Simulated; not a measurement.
**Si2H4 (triplet): correlated methods under varied settings at distance Si1–H5 along a hydrogen transfer = 1.381 Å**

Aim: run Si2H4 (triplet) at one geometry under a spread of methods and options, and see what each costs and gives.

Computed with an electronic-structure code, Gaussian basis. Level: the settings change from run to run.

10 further runs of the same task are left out: 10 that didn't finish.

## 1. The geometry

The geometry derives from fragments relaxed apart (PBE0/def2-TZVP) and kept rigid, so it is no stationary point. A hydrogen atom is moved between rigid fragments.

6 atoms, charge 0, spin multiplicity 3.

Atoms are counted from 1 here; the program's logs count them from 0.

Bond lengths: Si1–H2 1.485 Å, Si1–H3 1.485 Å, Si1–H4 1.485 Å, Si1–H5 1.381 Å. Angles: H2–Si1–H3 109.5°, H2–Si1–H4 109.5°, H2–Si1–H5 109.5°, H3–Si1–H4 109.5°, H3–Si1–H5 109.5°, H4–Si1–H5 109.5°.

## 2. CASCI(4,8)/STO-3G

File in.yaml:

```yaml
crystal:
  periodic: [false, false, false]
  atoms:
    - {symbol: Si, position_ang: [-1.758427, 0.000000, 0.000000]}
    - {symbol: H, position_ang: [-2.253299, 1.399708, 0.000000]}
    - {symbol: H, position_ang: [-2.253298, -0.699854, 1.212183]}
    - {symbol: H, position_ang: [-2.253299, -0.699854, -1.212182]}
    - {symbol: H, position_ang: [-0.377427, 0.000000, 0.000000]}
    - {symbol: Si, position_ang: [2.014573, 0.000000, 0.000000]}
basis:
  gaussian: {orbitals: STO-3G}
magnetization: {spin_polarized: false, initial_magnetization: 2}
correlation: {active_space: {window: {electrons: 4, orbitals: 8}, fixed_orbitals: true, states: [{multiplicity: 3, weights: [0.5, 1, 1, 1]}, {multiplicity: 5, weights: [1]}], root: 2}}
output: {forces: true}
```

Started as:

```bash
$ dft run in.yaml --threads 1 --pin off --events-out ev --progress --plain --max-ram 2393MiB
```

Log:

```text
Functional definition: HF
  name "HF"
  cite "Fock, Z. Phys. 61, 126 (1930) doi:10.1007/BF01340294"
  parent pbe
  exchange = exact_x
  correlation = 0
354 factors; integrals over basis functions are off by at most 2.7e-8 eV
mean field evaluation 1: about -15602.0762 eV, gradient 7.3e0 eV
mean field evaluation 2: about -15602.0770 eV, gradient 7.3e0 eV
mean field evaluation 4: about -15602.3404 eV, gradient 2.5e-1 eV
mean field evaluation 8: about -15602.3405 eV, gradient 1.2e-5 eV
mean field evaluation 16: about -15602.1500 eV, gradient 1.2e-5 eV
mean field evaluation 32: about -15602.1498 eV, gradient 2.8e-1 eV
mean field -15602.34054926 eV, -573.3754395390 hartree, gradient 3.0e-6 eV, S^2 2.000000; 7 other end points of the search recorded, 0 dependent functions left out
reference -15602.34054926 eV, -573.3754395390 hartree; 17, 15 occupied and 5, 7 virtual orbitals, 354 factors
state -15602.58055088 eV, -573.3842594358 hartree
state -15602.38929289 eV, -573.3772308344 hartree
state -15602.38929289 eV, -573.3772308344 hartree
state -15593.20682698 eV, -573.0397814365 hartree
state -15597.47993677 eV, -573.1968153246 hartree
the calculation of the forces begins
Total energy: -15602.38929289 eV, -573.3772308344 hartree
Atom 0 at    -1.758427     0.000000     0.000000 Å, force    -2.857244     0.000005     0.000000 eV/Å
Atom 1 at    -2.253299     1.399708     0.000000 Å, force     0.437522    -1.679375     0.000000 eV/Å
Atom 2 at    -2.253298    -0.699854     1.212183 Å, force     0.437517     0.839684    -1.454376 eV/Å
Atom 3 at    -2.253299    -0.699854    -1.212182 Å, force     0.437518     0.839685     1.454375 eV/Å
Atom 4 at    -0.377427     0.000000     0.000000 Å, force     0.744871     0.000001    -0.000000 eV/Å
Atom 5 at     2.014573     0.000000     0.000000 Å, force     0.799816     0.000000    -0.000000 eV/Å
Dipole moment:     0.305547     0.000000    -0.000000 e Å
```

Run time: 0.33 s. Hardware: 1 thread of Arm Neoverse V2, shared host.

From the report: 384 determinants; active occupations (of the averaged states) 1.54, 0.89, 0.78, 0.78, 0.00, 0.00, 0.00, 0.00.

## 3. CISD/STO-3G

in.yaml: that of step 2 with these lines changed.

```diff
@@ -10,5 +10,6 @@
 basis:
-  gaussian: {orbitals: STO-3G}
+  gaussian: {orbitals: STO-3G, fitting: {mean_field: def2-universal-jkfit}}
 magnetization: {spin_polarized: false, initial_magnetization: 2}
-correlation: {active_space: {window: {electrons: 4, orbitals: 8}, fixed_orbitals: true, states: [{multiplicity: 3, weights: [0.5, 1, 1, 1]}, {multiplicity: 5, weights: [1]}], root: 2}}
+correlation: {active_space: {ras: {orbitals: [5, 2, 5], electrons: 12, max_holes: 2, max_particles: 2}, fixed_orbitals: true}}
+scf: {lower_state_search: full}
 output: {forces: true}
```

The command is unchanged.

Log, cut to the lines that bear on the results:

```text
Functional definition: HF
  name "HF"
  cite "Fock, Z. Phys. 61, 126 (1930) doi:10.1007/BF01340294"
  parent pbe
[...]
328 factors; integrals over basis functions are off by at most 7.5e-3 eV
[...]
mean field -15602.35538493 eV, -573.3759847400 hartree, gradient 2.0e-6 eV, S^2 2.000000; 12 other end points of the search recorded, 0 dependent functions left out
reference -15602.35538493 eV, -573.3759847400 hartree; 17, 15 occupied and 5, 7 virtual orbitals, 328 factors
state -15604.47770848 eV, -573.4539786918 hartree
[...]
Total energy: -15604.47770848 eV, -573.4539786918 hartree
Atom 0 at    -1.758427     0.000000     0.000000 Å, force    -3.069649     0.000005     0.000000 eV/Å
Atom 1 at    -2.253299     1.399708     0.000000 Å, force     0.349901    -0.944602     0.000000 eV/Å
Atom 2 at    -2.253298    -0.699854     1.212183 Å, force     0.349898     0.472298    -0.818043 eV/Å
Atom 3 at    -2.253299    -0.699854    -1.212182 Å, force     0.349898     0.472298     0.818043 eV/Å
Atom 4 at    -0.377427     0.000000     0.000000 Å, force     1.863750     0.000001    -0.000000 eV/Å
Atom 5 at     2.014573     0.000000     0.000000 Å, force     0.156202     0.000000    -0.000000 eV/Å
Dipole moment:    -0.061110     0.000000     0.000000 e Å
```

Wall time 0.63 s (1 thread of Arm Neoverse V2, shared host).

From the report: 3,058 determinants.

## 4. CCSD on UHF/cc-pVDZ

File in.yaml:

```yaml
crystal:
  periodic: [false, false, false]
  atoms:
    - {symbol: Si, position_ang: [-1.758427, 0.000000, 0.000000]}
    - {symbol: H, position_ang: [-2.253299, 1.399708, 0.000000]}
    - {symbol: H, position_ang: [-2.253298, -0.699854, 1.212183]}
    - {symbol: H, position_ang: [-2.253299, -0.699854, -1.212182]}
    - {symbol: H, position_ang: [-0.377427, 0.000000, 0.000000]}
    - {symbol: Si, position_ang: [2.014573, 0.000000, 0.000000]}
basis:
  gaussian: {orbitals: cc-pVDZ}
magnetization: {spin_polarized: true, initial_magnetization: 2}
correlation: {method: ccsd, electrons: valence}
```

The command is unchanged.

Log, cut to the lines that bear on the results:

```text
Functional definition: HF
  name "HF"
  cite "Fock, Z. Phys. 61, 126 (1930) doi:10.1007/BF01340294"
  parent pbe
[...]
538 factors; integrals over basis functions are off by at most 1.3e-3 eV
[...]
mean field -15784.98881531 eV, -580.0876395130 hartree, gradient 6.2e-6 eV, S^2 2.015579; 7 other end points of the search recorded, 0 dependent functions left out
determinant -15784.98881531 eV, -580.0876395130 hartree, with singles and doubles -15790.80606425 eV, -580.3014194685 hartree
determinant -15784.54873699 eV, -580.0714669328 hartree, with singles and doubles -15790.41882557 eV, -580.2871887094 hartree
determinant -15784.98881531 eV, -580.0876395130 hartree, with singles and doubles -15790.80612456 eV, -580.3014216849 hartree
determinant -15784.54873699 eV, -580.0714669328 hartree, with singles and doubles -15790.41865882 eV, -580.2871825814 hartree
10 core orbitals not correlated: weight in the atoms' cores, before any rotation towards them, 1.000 or more for the frozen orbitals, at most 0.000 for the correlated occupied ones
reference -15784.98881531 eV, -580.0876395130 hartree; 7, 5 occupied and 39, 41 virtual orbitals, 538 factors
second order -4.47812535 eV of doubles, -0.00000000 eV of singles
cycle   1  -5.81730669 eV  change    2.6e-6 eV  update   1.2e-6
Total energy: -15790.80612200 eV, -580.3014215908 hartree
```

It took 4 s on 1 thread of Arm Neoverse V2, shared host.

From the report: ⟨S²⟩ of the determinant 2.016 (pure triplet: 2.00); correlation -5.8173 eV; T1 0.012; largest double amplitude 0.08.

## 5. CISD/6-31G

in.yaml: that of step 4 with these lines changed.

```diff
@@ -10,4 +10,4 @@
 basis:
-  gaussian: {orbitals: cc-pVDZ}
-magnetization: {spin_polarized: true, initial_magnetization: 2}
-correlation: {method: ccsd, electrons: valence}
+  gaussian: {orbitals: 6-31G}
+magnetization: {spin_polarized: false, initial_magnetization: 2}
+correlation: {active_space: {ras: {orbitals: [15, 2, 17], electrons: 32, max_holes: 2, max_particles: 2}, fixed_orbitals: true}}
```

The command is unchanged.

Log:

```text
Functional definition: HF
  name "HF"
  cite "Fock, Z. Phys. 61, 126 (1930) doi:10.1007/BF01340294"
  parent pbe
  exchange = exact_x
  correlation = 0
408 factors; integrals over basis functions are off by at most 1.8e-4 eV
mean field evaluation 1: about -15781.8188 eV, gradient 9.1e0 eV
mean field evaluation 2: about -15781.8222 eV, gradient 9.1e0 eV
mean field evaluation 4: about -15782.5289 eV, gradient 3.7e-1 eV
mean field evaluation 8: about -15782.5307 eV, gradient 1.1e-4 eV
mean field evaluation 16: about -15782.0851 eV, gradient 6.6e-5 eV
mean field evaluation 32: about -15782.0851 eV, gradient 1.4e-2 eV
mean field -15782.53068526 eV, -579.9973048999 hartree, gradient 2.0e-6 eV, S^2 2.000000; 7 other end points of the search recorded, 0 dependent functions left out
reference -15782.53068526 eV, -579.9973048999 hartree; 17, 15 occupied and 17, 19 virtual orbitals, 408 factors
state -15785.51571308 eV, -580.1070026489 hartree
Total energy: -15785.51571308 eV, -580.1070026489 hartree
```

Run time: 27 s. Hardware: 1 thread of Arm Neoverse V2, shared host; peak memory 0.25 GiB.

From the report: 278,948 determinants.

## 6. All runs side by side

Where basis and cores are those of an earlier UCCSDT(Q)/cc-pVDZ run (-15790.9418 eV), and the state is the same kind, the miss against it is given.

```tsv
level	correlated	functions	energy (eV)	from UCCSDT(Q) (meV)	time
CASCI(4,8)/STO-3G (excited root 2 of an average)		22	-15602.3893		0.33 s
CISD/STO-3G	outside noble gas	22	-15604.4777		0.63 s
CCSD on UHF/cc-pVDZ	valence	56	-15790.8061	135.7	4 s
CISD/6-31G	all	34	-15785.5157		27 s
```

## 7. Results

| quantity | value |
| --- | --- |
| runs | 4 |
| quickest | CASCI(4,8)/STO-3G (excited root 2 of an average), 0.33 s |
| slowest | CISD/6-31G, 27 s |

What this shows: Total energies in different bases, with other cores or another treatment of relativity can't be set against each other. CISD/6-31G took 80 times as long as CASCI(4,8)/STO-3G (excited root 2 of an average); the jobs differ in more than the method.
